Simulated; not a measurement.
**BHF+ (triplet): one geometry, many settings**

What do other methods and options give for BHF+ (triplet) at this geometry, and how long do they take?

Program: an electronic-structure code, Gaussian basis. Level of theory: the settings change from run to run. These are calculated values, not measurements.

31 further runs of the same task are left out: 12 for a known fault of the program, 8 that didn't finish, 11 set aside as unsound or not needed. Runs told in other sessions of the task aren't counted.

**1. The system**

The geometry is a PBE0/def2-TZVP stationary point (not a proven minimum) of the parent state, kept for this charge and spin.

3 atoms, charge 1, spin multiplicity 3.

Atoms are counted from 1 here; the program's logs count them from 0.

Bond lengths: B1–F2 1.301 Å, B1–H3 1.206 Å. Angles: F2–B1–H3 121.0°.

**2. CISD/6-31G**

Contents of in.yaml:

```yaml
crystal:
  periodic: [false, false, false]
  atoms:
    - {symbol: B, position_ang: [0.000000, -0.193343, 0.758138]}
    - {symbol: F, position_ang: [0.000000, 0.073312, -0.515115]}
    - {symbol: H, position_ang: [0.000000, 0.691921, 1.577603]}
basis:
  gaussian: {orbitals: 6-31G}
total_charge: 1
magnetization: {spin_polarized: false, initial_magnetization: 2}
correlation: {active_space: {ras: {orbitals: [4, 2, 12], electrons: 10, max_holes: 2, max_particles: 2}, fixed_orbitals: true}}
```

Command:

```
> dft run in.yaml --threads 1 --pin off --events-out ev --progress --plain --max-ram 2393MiB
```

The program printed:

```text
Functional definition: HF
  name "HF"
  cite "Fock, Z. Phys. 61, 126 (1930) doi:10.1007/BF01340294"
  parent pbe
  exchange = exact_x
  correlation = 0
233 factors; integrals over basis functions are off by at most 2.7e-4 eV
mean field evaluation 1: about -3369.9961 eV, gradient 5.7e1 eV
mean field evaluation 2: about -3370.0054 eV, gradient 5.7e1 eV
mean field evaluation 4: about -3376.5314 eV, gradient 1.5e1 eV
mean field evaluation 8: about -3377.1490 eV, gradient 3.3e-1 eV
mean field evaluation 16: about -3377.1504 eV, gradient 1.8e-6 eV
mean field evaluation 32: about -3377.0226 eV, gradient 3.5e-4 eV
mean field evaluation 64: about -3374.5924 eV, gradient 1.7e0 eV
mean field evaluation 96: about -3374.2066 eV, gradient 5.1e-5 eV
mean field -3377.15042028 eV, -124.1079888304 hartree, gradient 1.8e-6 eV, S^2 2.000000; 13 other end points of the search recorded, 0 dependent functions left out
reference -3377.15042028 eV, -124.1079888304 hartree; 8, 6 occupied and 12, 14 virtual orbitals, 233 factors
state -3381.49700709 eV, -124.2677229495 hartree
Total energy: -3381.49700709 eV, -124.2677229495 hartree
```

Wall time 0.81 s (1 thread of Arm Neoverse V1, shared host).

From the report: 11,348 determinants.

**3. CISD/def2-mTZVP**

Contents of in.yaml:

```yaml
crystal:
  periodic: [false, false, false]
  atoms:
    - {symbol: B, position_ang: [0.000000, -0.193343, 0.758138]}
    - {symbol: F, position_ang: [0.000000, 0.073312, -0.515115]}
    - {symbol: H, position_ang: [0.000000, 0.691921, 1.577603]}
basis:
  gaussian: {orbitals: def2-mTZVP}
total_charge: 1
magnetization: {spin_polarized: false, initial_magnetization: 2}
correlation: {active_space: {ras: {orbitals: [6, 2, 33], electrons: 14, max_holes: 2, max_particles: 2}, fixed_orbitals: true}}
```

The command is unchanged.

The program printed:

```text
Functional definition: HF
  name "HF"
  cite "Fock, Z. Phys. 61, 126 (1930) doi:10.1007/BF01340294"
  parent pbe
  exchange = exact_x
  correlation = 0
358 factors; integrals over basis functions are off by at most 1.1e-3 eV
mean field evaluation 1: about -3372.3814 eV, gradient 6.4e1 eV
mean field evaluation 2: about -3372.3840 eV, gradient 6.4e1 eV
mean field evaluation 4: about -3378.9858 eV, gradient 2.0e1 eV
mean field evaluation 8: about -3379.9303 eV, gradient 4.5e-1 eV
mean field evaluation 16: about -3378.8327 eV, gradient 2.2e-1 eV
mean field evaluation 32: about -3371.8080 eV, gradient 4.3e1 eV
mean field evaluation 64: about -3379.5018 eV, gradient 4.8e-1 eV
mean field evaluation 96: about -3379.3066 eV, gradient 2.6e0 eV
mean field -3379.93110126 eV, -124.2101769716 hartree, gradient 2.1e-6 eV, S^2 2.000000; 13 other end points of the search recorded, 0 dependent functions left out
reference -3379.93110126 eV, -124.2101769716 hartree; 8, 6 occupied and 33, 35 virtual orbitals, 358 factors
state -3387.09259849 eV, -124.4733571409 hartree
Total energy: -3387.09259849 eV, -124.4733571409 hartree
```

Run time: 4.5 s. Hardware: 1 thread of Arm Neoverse V1, shared host.

From the report: 185,273 determinants.

**4. NEVPT2(2,6)/cc-pVDZ**

Contents of in.yaml:

```yaml
crystal:
  periodic: [false, false, false]
  atoms:
    - {symbol: B, position_ang: [0.000000, -0.193343, 0.758138]}
    - {symbol: F, position_ang: [0.000000, 0.073312, -0.515115]}
    - {symbol: H, position_ang: [0.000000, 0.691921, 1.577603]}
basis:
  gaussian: {orbitals: cc-pVDZ}
total_charge: 1
magnetization: {spin_polarized: false, initial_magnetization: 2}
correlation: {method: sc_nevpt2, electrons: all, active_space: {window: {electrons: 2, orbitals: 6}, states: [{multiplicity: 3, weights: [1, 0.5, 1, 1]}]}}
```

Launched as before.

The program printed, cut to the lines that bear on the results:

```text
Functional definition: HF
  name "HF"
  cite "Fock, Z. Phys. 61, 126 (1930) doi:10.1007/BF01340294"
  parent pbe
[...]
563 factors; integrals over basis functions are off by at most 1.8e-7 eV
[...]
mean field -3378.69870794 eV, -124.1648873525 hartree, gradient 1.4e-6 eV, S^2 2.000000; 10 other end points of the search recorded, 0 dependent functions left out
reference -3378.69870794 eV, -124.1648873525 hartree; 8, 6 occupied and 25, 27 virtual orbitals, 563 factors
state -3378.59780373 eV, -124.1611791911 hartree
state -3376.00554190 eV, -124.0659153260 hartree
state -3369.19335165 eV, -123.8155719519 hartree
state -3368.44635367 eV, -123.7881202825 hartree
state -3378.59780373 eV, -124.1611791911 hartree; corrected -3385.16286348 eV, -124.4024406871 hartree
state -3376.00554190 eV, -124.0659153260 hartree; corrected -3382.60888290 eV, -124.3085836318 hartree
[...]
state -3377.87912149 eV, -124.1347681059 hartree
state -3375.28254164 eV, -124.0393455567 hartree
state -3369.26273892 eV, -123.8181218871 hartree
state -3366.54416469 eV, -123.7182161268 hartree
state -3377.87912149 eV, -124.1347681059 hartree; corrected -3383.88259882 eV, -124.3553918288 hartree
state -3375.28254164 eV, -124.0393455567 hartree; corrected -3381.33970477 eV, -124.2619421958 hartree
state -3369.26273892 eV, -123.8181218871 hartree; corrected -3375.46573225 eV, -124.0460776872 hartree
state -3366.54416469 eV, -123.7182161268 hartree; corrected -3372.75408639 eV, -123.9464265401 hartree
state -3378.59780373 eV, -124.1611791911 hartree; corrected -3385.16286348 eV, -124.4024406871 hartree
state -3376.00554190 eV, -124.0659153260 hartree; corrected -3382.60888290 eV, -124.3085836318 hartree
state -3369.19335165 eV, -123.8155719519 hartree; corrected -3375.92325133 eV, -124.0628912034 hartree
state -3368.44635367 eV, -123.7881202825 hartree; corrected -3375.44336943 eV, -124.0452558690 hartree
Total energy: -3379.38112163 eV, -124.1899655929 hartree
```

Run time: 4.1 s. Hardware: 1 thread of Arm Neoverse V1, shared host.

From the report: 26 determinants; active occupations (of the averaged states) 1.00, 0.29, 0.29, 0.29, 0.14, 0.00.

**5. CCSDT(Q)/B on UHF/cc-pVDZ**

Contents of in.yaml:

```yaml
crystal:
  periodic: [false, false, false]
  atoms:
    - {symbol: B, position_ang: [0.000000, -0.193343, 0.758138]}
    - {symbol: F, position_ang: [0.000000, 0.073312, -0.515115]}
    - {symbol: H, position_ang: [0.000000, 0.691921, 1.577603]}
basis:
  gaussian: {orbitals: cc-pVDZ}
total_charge: 1
magnetization: {spin_polarized: true, initial_magnetization: 2}
correlation: {method: ccsdt_q_b, electrons: outside_noble_gas}
accuracy: high
```

Launched as before.

The program printed, cut to the lines that bear on the results:

```text
Functional definition: HF
  name "HF"
  cite "Fock, Z. Phys. 61, 126 (1930) doi:10.1007/BF01340294"
  parent pbe
[...]
642 factors; integrals over basis functions are off by at most 3.3e-9 eV
[...]
mean field -3378.74888036 eV, -124.1667311548 hartree, gradient 1.4e-8 eV, S^2 2.005720; 11 other end points of the search recorded, 0 dependent functions left out
determinant -3378.74888036 eV, -124.1667311548 hartree, with singles and doubles -3385.30330628 eV, -124.4076018646 hartree
determinant -3377.54890734 eV, -124.1226329600 hartree, with singles and doubles -3383.17460908 eV, -124.3293736856 hartree
determinant -3376.13242717 eV, -124.0705782736 hartree, with singles and doubles -3382.76422283 eV, -124.3142922691 hartree
determinant -3375.72280828 eV, -124.0555250573 hartree, with singles and doubles -3382.60622095 eV, -124.3084858070 hartree
determinant -3375.58002566 eV, -124.0502778928 hartree, with singles and doubles -3381.34960427 eV, -124.2623059959 hartree
2 core orbitals not correlated: weight in the atoms' cores, before any rotation towards them, 1.000 or more for the frozen orbitals, at most 0.000 for the correlated occupied ones
reference -3378.74888036 eV, -124.1667311548 hartree; 6, 4 occupied and 25, 27 virtual orbitals, 642 factors
second order -6.36149356 eV of doubles, -0.00000000 eV of singles
cycle   1  -6.21255640 eV  change    1.5e-1 eV  update   1.1e-1
[...]
cycle  38  -6.80568992 eV  change   8.5e-11 eV  update  5.5e-10
perturbative correction -0.00492791 eV, -0.0001810972 hartree
Total energy: -3385.55949818 eV, -124.4170167436 hartree
```

Wall time 24 s (1 thread of Arm Neoverse V1, shared host); peak memory 0.3 GiB.

From the report: ⟨S²⟩ of the determinant 2.006 (pure triplet: 2.00); correlation -6.8106 eV; T1 0.053; largest double amplitude 0.06.

**6. CCSDT on UHF/cc-pVDZ**

in.yaml: that of step 5 with these lines changed.

```diff
@@ -10,3 +10,2 @@
 magnetization: {spin_polarized: true, initial_magnetization: 2}
-correlation: {method: ccsdt_q_b, electrons: outside_noble_gas}
-accuracy: high
+correlation: {method: ccsdt, electrons: outside_noble_gas}
```

Launched as before.

The program printed, cut to the lines that bear on the results:

```text
Functional definition: HF
  name "HF"
  cite "Fock, Z. Phys. 61, 126 (1930) doi:10.1007/BF01340294"
  parent pbe
[...]
563 factors; integrals over basis functions are off by at most 1.8e-7 eV
[...]
mean field -3378.74888030 eV, -124.1667311528 hartree, gradient 9.5e-7 eV, S^2 2.005720; 11 other end points of the search recorded, 0 dependent functions left out
determinant -3378.74888030 eV, -124.1667311528 hartree, with singles and doubles -3385.30330631 eV, -124.4076018659 hartree
determinant -3377.54890731 eV, -124.1226329588 hartree, with singles and doubles -3383.17460908 eV, -124.3293736856 hartree
determinant -3376.13242710 eV, -124.0705782712 hartree, with singles and doubles -3382.76422280 eV, -124.3142922678 hartree
determinant -3375.72280824 eV, -124.0555250556 hartree, with singles and doubles -3382.60622016 eV, -124.3084857779 hartree
determinant -3375.58002562 eV, -124.0502778913 hartree, with singles and doubles -3381.34960430 eV, -124.2623059968 hartree
2 core orbitals not correlated: weight in the atoms' cores, before any rotation towards them, 1.000 or more for the frozen orbitals, at most 0.000 for the correlated occupied ones
reference -3378.74888030 eV, -124.1667311528 hartree; 6, 4 occupied and 25, 27 virtual orbitals, 563 factors
second order -6.36149356 eV of doubles, -0.00000000 eV of singles
cycle   1  -6.21255644 eV  change    1.5e-1 eV  update   1.1e-1
[...]
cycle  25  -6.80568990 eV  change   -4.6e-7 eV  update   4.4e-7
Total energy: -3385.55457020 eV, -124.4168356436 hartree
```

Wall time 8.5 s (1 thread of Arm Neoverse V1, shared host).

From the report: ⟨S²⟩ of the determinant 2.006 (pure triplet: 2.00); correlation -6.8057 eV; T1 0.053; largest double amplitude 0.06.

**7. MP2 on UHF/STO-3G**

in.yaml: that of step 6 with these lines changed.

```diff
@@ -7,5 +7,5 @@
 basis:
-  gaussian: {orbitals: cc-pVDZ}
+  gaussian: {orbitals: STO-3G}
 total_charge: 1
 magnetization: {spin_polarized: true, initial_magnetization: 2}
-correlation: {method: ccsdt, electrons: outside_noble_gas}
+correlation: {method: mp2, electrons: outside_noble_gas}
```

Same command.

The program printed, cut to the lines that bear on the results:

```text
Functional definition: HF
  name "HF"
  cite "Fock, Z. Phys. 61, 126 (1930) doi:10.1007/BF01340294"
  parent pbe
[...]
146 factors; integrals over basis functions are off by at most 3.3e-5 eV
[...]
mean field -3334.55075726 eV, -122.5424800896 hartree, gradient 1.5e-6 eV, S^2 2.003052; 8 other end points of the search recorded, 0 dependent functions left out
2 core orbitals not correlated: weight in the atoms' cores, before any rotation towards them, 1.000 or more for the frozen orbitals, at most 0.000 for the correlated occupied ones
reference -3334.55075726 eV, -122.5424800896 hartree; 6, 4 occupied and 3, 5 virtual orbitals, 146 factors
second order -0.81760138 eV of doubles, -0.00000000 eV of singles
Total energy: -3335.36835864 eV, -122.5725263862 hartree
```

Run time: 0.12 s. Hardware: 1 thread of Arm Neoverse V1, shared host.

From the report: ⟨S²⟩ of the determinant 2.003 (pure triplet: 2.00).

**8. BCCD on UHF/cc-pVDZ**

in.yaml: that of step 7 with these lines changed.

```diff
@@ -7,5 +7,6 @@
 basis:
-  gaussian: {orbitals: STO-3G}
+  gaussian: {orbitals: cc-pVDZ}
 total_charge: 1
 magnetization: {spin_polarized: true, initial_magnetization: 2}
-correlation: {method: mp2, electrons: outside_noble_gas}
+correlation: {method: bccd, electrons: valence}
+output: {forces: true}
```

Same command.

The program printed, cut to the lines that bear on the results:

```text
Functional definition: HF
  name "HF"
  cite "Fock, Z. Phys. 61, 126 (1930) doi:10.1007/BF01340294"
  parent pbe
[...]
303 factors; integrals over basis functions are off by at most 9.0e-4 eV
[...]
mean field -3378.74883416 eV, -124.1667294570 hartree, gradient 9.5e-7 eV, S^2 2.005720; 11 other end points of the search recorded, 0 dependent functions left out
determinant -3378.74883416 eV, -124.1667294570 hartree, with singles and doubles -3385.30325503 eV, -124.4075999813 hartree
determinant -3377.54886642 eV, -124.1226314560 hartree, with singles and doubles -3383.17456365 eV, -124.3293720161 hartree
determinant -3376.13236453 eV, -124.0705759718 hartree, with singles and doubles -3382.76415664 eV, -124.3142898366 hartree
determinant -3375.72274843 eV, -124.0555228578 hartree, with singles and doubles -3382.60614566 eV, -124.3084830403 hartree
determinant -3375.57996914 eV, -124.0502758158 hartree, with singles and doubles -3381.34954299 eV, -124.2623037438 hartree
2 core orbitals not correlated: weight in the atoms' cores, before any rotation towards them, 1.000 or more for the frozen orbitals, at most 0.000 for the correlated occupied ones
reference -3378.74883416 eV, -124.1667294570 hartree; 6, 4 occupied and 25, 27 virtual orbitals, 303 factors
second order -6.36147821 eV of doubles, -0.00000000 eV of singles
cycle   1  -6.51009505 eV  change    4.4e-2 eV  update   3.1e-2
[...]
cycle  15  -6.53100461 eV  change    4.6e-7 eV  update   1.4e-6
[...]
Total energy: -3385.27983877 eV, -124.4067394496 hartree
Atom 0 at     0.000000    -0.193343     0.758138 Å, force    -0.000000    -6.180558    -2.958782 eV/Å
Atom 1 at     0.000000     0.073312    -0.515115 Å, force     0.000000     1.418630     0.846000 eV/Å
Atom 2 at     0.000000     0.691921     1.577603 Å, force     0.000000     4.761929     2.112782 eV/Å
Dipole moment:     0.000000     0.191426     0.914917 e Å
```

Wall time 3.6 s (1 thread of Arm Neoverse V1, shared host).

From the report: ⟨S²⟩ of the determinant 2.006 (pure triplet: 2.00); correlation -6.5310 eV; largest double amplitude 0.05.

**9. BCCD(T)/cc-pVDZ**

in.yaml: that of step 8 with these lines changed.

```diff
@@ -9,4 +9,5 @@
 total_charge: 1
-magnetization: {spin_polarized: true, initial_magnetization: 2}
-correlation: {method: bccd, electrons: valence}
+magnetization: {spin_polarized: false, initial_magnetization: 2}
+hamiltonian: {xc: {name: PBE}}
+correlation: {method: bccd_t, electrons: all, diis_vectors: 2}
 output: {forces: true}
```

Same command.

The program printed, cut to the lines that bear on the results:

```text
Functional definition: PBE
  name "PBE"
  cite "Perdew, Burke & Ernzerhof, Phys. Rev. Lett. 77, 3865 (1996) doi:10.1103/PhysRevLett.77.3865"
  parent pbe
[...]
303 factors; integrals over basis functions are off by at most 9.0e-4 eV
[...]
mean field -3389.99928282 eV, -124.5801758196 hartree, gradient 7.4e-7 eV, S^2 2.000000; 3 other end points of the search recorded, 0 dependent functions left out
[...]
reference -3377.79594054 eV, -124.1317112624 hartree; 8, 6 occupied and 25, 27 virtual orbitals, 303 factors
second order -7.34325935 eV of doubles, -0.59861724 eV of singles
cycle   1  -7.30948642 eV  change   -8.6e-2 eV  update   7.4e-2
[...]
cycle  39  -7.57684573 eV  change    1.6e-7 eV  update   4.3e-7
perturbative correction -0.24559442 eV, -0.0090254283 hartree
WARN: these amplitudes may be one of several solutions (largest doubles amplitude 0.05, level shift 4.51 eV)
[...]
Total energy: -3385.61838068 eV, -124.4191806353 hartree
Atom 0 at     0.000000    -0.193343     0.758138 Å, force    -0.000000    -6.171396    -2.677006 eV/Å
Atom 1 at     0.000000     0.073312    -0.515115 Å, force     0.000000     1.445138     0.544577 eV/Å
Atom 2 at     0.000000     0.691921     1.577603 Å, force     0.000000     4.726258     2.132429 eV/Å
Dipole moment:     0.000000     0.194942     0.887928 e Å
```

Run time: 8 s. Hardware: 1 thread of Arm Neoverse V1, shared host.

From the report: correlation -7.8224 eV; largest double amplitude 0.05. The report flags that the cluster equations may have other roots.

**10. CCSDT on ROHF/cc-pVDZ**

in.yaml: that of step 9 with these lines changed.

```diff
@@ -10,4 +10,3 @@
 magnetization: {spin_polarized: false, initial_magnetization: 2}
-hamiltonian: {xc: {name: PBE}}
-correlation: {method: bccd_t, electrons: all, diis_vectors: 2}
+correlation: {method: ccsdt, electrons: outside_noble_gas}
 output: {forces: true}
```

Launched as before.

The program printed, cut to the lines that bear on the results:

```text
Functional definition: HF
  name "HF"
  cite "Fock, Z. Phys. 61, 126 (1930) doi:10.1007/BF01340294"
  parent pbe
[...]
563 factors; integrals over basis functions are off by at most 1.8e-7 eV
[...]
mean field -3378.69870794 eV, -124.1648873525 hartree, gradient 1.4e-6 eV, S^2 2.000000; 13 other end points of the search recorded, 0 dependent functions left out
[...]
determinant -3378.69870794 eV, -124.1648873525 hartree, with singles and doubles -3385.29436887 eV, -124.4072734211 hartree
determinant -3378.14476387 eV, -124.1445302834 hartree, with singles and doubles -3385.07854498 eV, -124.3993420393 hartree
determinant -3378.01781744 eV, -124.1398650881 hartree, with singles and doubles -3385.27612328 eV, -124.4066029081 hartree
determinant -3377.43018413 eV, -124.1182699622 hartree, with singles and doubles -3383.17240787 eV, -124.3292927925 hartree
[...]
determinant -3378.01781744 eV, -124.1398650881 hartree, with singles and doubles -3385.30655653 eV, -124.4077213092 hartree
2 core orbitals not correlated: weight in the atoms' cores, before any rotation towards them, 1.000 or more for the frozen orbitals, at most 0.000 for the correlated occupied ones
reference -3378.69870794 eV, -124.1648873525 hartree; 6, 4 occupied and 25, 27 virtual orbitals, 563 factors
second order -6.34405838 eV of doubles, -0.02689874 eV of singles
cycle   1  -6.22632811 eV  change    1.5e-1 eV  update   1.1e-1
[...]
cycle  25  -6.85695980 eV  change   -6.4e-7 eV  update   5.8e-7
[...]
Total energy: -3385.55566774 eV, -124.4168759774 hartree
Atom 0 at     0.000000    -0.193343     0.758138 Å, force     0.000000    -6.156507    -2.471229 eV/Å
Atom 1 at     0.000000     0.073312    -0.515115 Å, force     0.000000     1.473971     0.367364 eV/Å
Atom 2 at     0.000000     0.691921     1.577603 Å, force     0.000000     4.682536     2.103865 eV/Å
Dipole moment:     0.000000     0.192714     0.874896 e Å
```

Run time: 61 s. Hardware: 1 thread of Arm Neoverse V1, shared host; peak memory 0.53 GiB.

From the report: correlation -6.8570 eV; T1 0.062; largest double amplitude 0.06.

**11. The runs in one table**

Where basis and cores are those of an earlier UCCSDT(Q)/cc-pVDZ run (-3385.5741 eV), and the records show the same count of frozen orbitals and kind of state, the miss against it is given; a blank cell means that this couldn't be shown. † marks a result that the program doubts.

```
                                       level         correlated  functions  energy (eV)  from UCCSDT(Q) (meV)    time
                                  CISD/6-31G  outside noble gas         20   -3381.4970                        0.81 s
                             CISD/def2-mTZVP                all         41   -3387.0926                         4.5 s
NEVPT2(2,6)/cc-pVDZ (mean of several states)                all         33   -3379.3811                         4.1 s
                   CCSDT(Q)/B on UHF/cc-pVDZ  outside noble gas         33   -3385.5595                  14.6    24 s
                        CCSDT on UHF/cc-pVDZ  outside noble gas         33   -3385.5546                  19.6   8.5 s
                           MP2 on UHF/STO-3G  outside noble gas         11   -3335.3684                        0.12 s
                         BCCD on UHF/cc-pVDZ            valence         33   -3385.2798                 294.3   3.6 s
         BCCD(T)/cc-pVDZ (on PBE orbitals) †                all         33   -3385.6184                           8 s
                       CCSDT on ROHF/cc-pVDZ  outside noble gas         33   -3385.5557                  18.5    61 s
```

**12. Results**

| quantity | value |
| --- | --- |
| runs | 9 |
| quickest | MP2 on UHF/STO-3G, 0.12 s |
| slowest | CCSDT on ROHF/cc-pVDZ, 61 s |

**Reading.** Total energies in different bases, with other cores or another treatment of relativity can't be set against each other. CCSDT on ROHF/cc-pVDZ took 504 times as long as MP2 on UHF/STO-3G; the jobs differ in more than the method. Among the correlated runs with a miss given, it spans +15 to +294 meV.
